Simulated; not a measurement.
**Al2H (doublet): one geometry, many settings at distance Al1–Al2 = 2.187 Å**

Aim: run Al2H (doublet) at one geometry under a spread of methods and options, and see what each costs and gives.

Method: the settings change from run to run; program: unnamed code, Gaussian basis.

17 further runs of the same task are left out: 13 that didn't finish, 4 set aside as unsound or not needed.

**1. What is computed**

The geometry derives from a PBE0/def2-TZVP stationary point (not a proven minimum). One bond is set to the value named and the two fragments are kept rigid.

3 atoms, charge 0, spin multiplicity 2.

Atoms are counted from 1 here; the program's logs count them from 0.

Bond lengths: Al1–Al2 2.187 Å, Al1–H3 1.619 Å. Angles: Al2–Al1–H3 180.0°.

**2. HF/6-31G**

in.yaml reads:

```yaml
crystal:
  periodic: [false, false, false]
  atoms:
    - {symbol: Al, position_ang: [0.000000, 0.000000, 0.189257]}
    - {symbol: Al, position_ang: [0.000000, 0.000000, -1.997743]}
    - {symbol: H, position_ang: [0.000000, 0.000000, 1.808487]}
basis:
  gaussian: {orbitals: 6-31G}
magnetization: {spin_polarized: true, initial_magnetization: 1}
hamiltonian: {xc: hf}
output: {forces: true, orbitals: {seedname: orbitals}}
```

The run is started by

```bash
$ dft run in.yaml --threads 1 --pin off --events-out ev --progress --plain --max-ram 2393MiB
```

The program printed:

```text
Functional definition: HF
  name "HF"
  cite "Fock, Z. Phys. 61, 126 (1930) doi:10.1007/BF01340294"
  parent pbe
  exchange = exact_x
  correlation = 0
308 factors; integrals over basis functions are off by at most 1.3e-4 eV
mean field evaluation 1: about -13176.5475 eV, gradient 5.1e0 eV
mean field evaluation 2: about -13176.5527 eV, gradient 5.1e0 eV
mean field evaluation 4: about -13177.0608 eV, gradient 6.8e-1 eV
mean field evaluation 8: about -13177.0933 eV, gradient 4.9e-3 eV
mean field evaluation 16: about -13177.4148 eV, gradient 6.1e-2 eV
mean field evaluation 32: about -13177.0933 eV, gradient 2.8e-5 eV
mean field evaluation 64: about -13177.1107 eV, gradient 3.4e-1 eV
mean field evaluation 96: about -13177.0116 eV, gradient 1.2e0 eV
mean field evaluation 128: about -13176.7249 eV, gradient 6.4e-1 eV
mean field evaluation 160: about -13176.5474 eV, gradient 5.1e0 eV
mean field -13177.41497948 eV, -484.2610685233 hartree, gradient 3.5e-5 eV, S^2 1.532028; 8 other end points of the search recorded, 0 dependent functions left out
the calculation of the forces begins
reference -13177.41497948 eV, -484.2610685233 hartree; 14, 13 occupied and 14, 15 virtual orbitals, 308 factors
WARN: the results are in doubt because the forces break the atoms' symmetry
Total energy: -13177.41497948 eV, -484.2610685233 hartree
Atom 0 at     0.000000     0.000000     0.189257 Å, force     0.137240    -0.000000     4.944909 eV/Å
Atom 1 at     0.000000     0.000000    -1.997743 Å, force    -0.058384     0.000000    -4.756763 eV/Å
Atom 2 at     0.000000     0.000000     1.808487 Å, force    -0.078857    -0.000000    -0.188146 eV/Å
Dipole moment:    -0.008984    -0.000000     0.113076 e Å
In doubt: the forces break the atoms' symmetry
```


From the report: ⟨S²⟩ of the determinant 1.532 (pure doublet: 0.75). The determinant is far from a pure spin state, so its energy mixes those of several spin states (harmless only where they are near-degenerate, as at dissociation). The program marks this result as in doubt; its last lines say why.

**3. CCSDT/cc-pVDZ**

in.yaml reads:

```yaml
crystal:
  periodic: [false, false, false]
  atoms:
    - {symbol: Al, position_ang: [0.000000, 0.000000, 0.189257]}
    - {symbol: Al, position_ang: [0.000000, 0.000000, -1.997743]}
    - {symbol: H, position_ang: [0.000000, 0.000000, 1.808487]}
basis:
  gaussian: {orbitals: cc-pVDZ}
magnetization: {spin_polarized: false, initial_magnetization: 1}
hamiltonian: {xc: {name: PBE0}}
correlation: {method: ccsdt, electrons: outside_noble_gas}
```

The command is unchanged.

The program printed:

```text
Functional definition: PBE0
  name "PBE0"
  cite "Adamo & Barone, J. Chem. Phys. 110, 6158 (1999) doi:10.1063/1.478522"
  cite "Perdew, Burke & Ernzerhof, Phys. Rev. Lett. 77, 3865 (1996) doi:10.1103/PhysRevLett.77.3865"
  parent pbe
  parameter a = 0.25
  parameter kappa = 0.804
  parameter beta = 0.06672455060314922
  exchange = (1 - a)*pbe_x(kappa = kappa, mu = beta*pi^2/3) + a*exact_x
  correlation = pbe_c(beta = beta)
739 factors; integrals over basis functions are off by at most 1.3e-7 eV
mean field evaluation 1: about -13200.0533 eV, gradient 7.1e0 eV
mean field evaluation 2: about -13200.0831 eV, gradient 7.1e0 eV
mean field evaluation 4: about -13200.3500 eV, gradient 6.4e-1 eV
mean field evaluation 8: about -13200.3534 eV, gradient 5.1e-2 eV
mean field evaluation 16: about -13200.3534 eV, gradient 1.5e-5 eV
mean field evaluation 32: about -13200.3425 eV, gradient 6.5e-1 eV
mean field -13200.35340619 eV, -485.1040401567 hartree, gradient 1.7e-6 eV, S^2 0.750000; 6 other end points of the search recorded, 0 dependent functions left out
mean field evaluation 64: about -13178.6183 eV, gradient 3.8e-3 eV
unrestricted determinant -13179.01258017 eV, -484.3197792656 hartree, S^2 1.6061
10 core orbitals not correlated: weight in the atoms' cores, before any rotation towards them, 1.000 or more for the frozen orbitals, at most 0.000 for the correlated occupied ones
reference -13178.34265518 eV, -484.2951599763 hartree; 4, 3 occupied and 27, 28 virtual orbitals, 739 factors
second order -2.71160701 eV of doubles, -0.13187626 eV of singles
cycle   1  -3.39629237 eV  change   -5.5e-1 eV  update   8.5e-2
cycle   2  -3.74633826 eV  change   -3.5e-1 eV  update   4.2e-2
cycle   3  -3.80197349 eV  change   -5.6e-2 eV  update   2.0e-2
cycle   4  -3.81188478 eV  change   -9.9e-3 eV  update   1.2e-2
cycle   5  -3.81937713 eV  change   -7.5e-3 eV  update   7.0e-3
cycle   6  -3.81982584 eV  change   -4.5e-4 eV  update   5.0e-3
cycle   7  -3.82068000 eV  change   -8.5e-4 eV  update   2.5e-3
cycle   8  -3.82330957 eV  change   -2.6e-3 eV  update   1.2e-3
cycle   9  -3.82323102 eV  change    7.9e-5 eV  update   5.3e-4
cycle  10  -3.82279013 eV  change    4.4e-4 eV  update   2.4e-4
cycle  11  -3.82283786 eV  change   -4.8e-5 eV  update   1.1e-4
cycle  12  -3.82289437 eV  change   -5.7e-5 eV  update   5.7e-5
cycle  13  -3.82295087 eV  change   -5.7e-5 eV  update   2.5e-5
cycle  14  -3.82295862 eV  change   -7.7e-6 eV  update   1.1e-5
cycle  15  -3.82295180 eV  change    6.8e-6 eV  update   5.5e-6
cycle  16  -3.82294791 eV  change    3.9e-6 eV  update   2.7e-6
cycle  17  -3.82294755 eV  change    3.6e-7 eV  update   1.6e-6
cycle  18  -3.82294804 eV  change   -5.0e-7 eV  update   8.5e-7
cycle  19  -3.82294902 eV  change   -9.7e-7 eV  update   4.7e-7
cycle  20  -3.82294930 eV  change   -2.8e-7 eV  update   2.6e-7
Total energy: -13182.16560448 eV, -484.4356507717 hartree
```


From the report: correlation -3.8229 eV; T1 0.019; largest double amplitude 0.14. The orbitals are Kohn-Sham ones, so correlation energy and T1 don't compare with those on Hartree-Fock orbitals.

[end of part 1 of 2]

Run times: 4 timed runs behind this (inputs of 3 atoms) needed 0.63 to 9.5 s of wall time each, on one thread of Arm Neoverse V2. Among them: CCSDT/cc-pVDZ, 6 s; CCSD(T)/6-31G, 7.5 s. The times give a sense of scale, and aren't a controlled comparison. The hosts were shared with other jobs. The program was a development build.
